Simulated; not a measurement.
**CoP: computed property card**

CoP:
```
CoP
1.0
    5.02674     0.00000     0.00000
    0.00000     3.25056     0.00000
    0.00000     0.00000     5.50373
Co P
4 4
Direct
  0.49854   0.25000   0.69733
  0.50146   0.75000   0.30267
  0.00146   0.75000   0.19733
  0.99854   0.25000   0.80267
  0.69142   0.25000   0.08160
  0.30858   0.75000   0.91840
  0.80858   0.75000   0.58160
  0.19142   0.25000   0.41840
```

Space group Pnma (No. 62); conventional cell a = 5.027 Å, b = 3.251 Å, c = 5.504 Å, α = β = γ = 90.00°.

Method: r²SCAN in a plane-wave PAW code. Structure relaxed to zero pressure with the same functional. Other levels are named where they apply.

Cell and energy:

* **Volume per atom**: 11.24 Å³
* **Density**: 6.64 g/cm³
* **Formation energy from the elements (no fitted shifts)**: -0.50 eV/atom

Electronic structure:

* **Electronic character**: metallic (no gap)
* **Density of states at the Fermi level**: 0.49 states/eV per atom (mean over ±0.08 eV)

Mechanics:

- Bulk modulus (Birch–Murnaghan fit) = 204 GPa
- Pressure derivative B′ = 4.8

Phonons:

Highest zone-centre frequency: 445 cm^-1
Zone-centre stability: no imaginary mode at Γ

Charges:

- Bader charges: Co +0.24, P -0.24 e

Measured values beside these (the calculation is for a static lattice, so differences also hold thermal and zero-point effects unless the basis says static lattice):

| quantity | measured | r²SCAN | basis and source |
|---|---|---|---|
| ΔH_f (eV/atom) | -0.65 | -0.50 | room temperature; 298 K; as given in Amanda Wang, Ryan Kingsbury, Matthew McDermott et al., Scientific Reports (2021), doi:10.1038/s41598-021-94550-5 |

The workflow started from a Materials Project entry (that database holds measured and hypothetical structures alike); the Crystallography Open Database files this formula in space group No. 62, but the cells were not matched. Whether it is the stable phase at ambient conditions was not checked. The r²SCAN relaxation kept the symmetry of its start. No spin polarisation was allowed. As this level gives no gap, phonon frequencies hold no LO–TO term and depend on the k-mesh and smearing (Fermi–Dirac, 0.1 eV here). The references are the lowest solids computed at this level, not always the standard phases.

Potentials: the later of the program's two PAW sets.
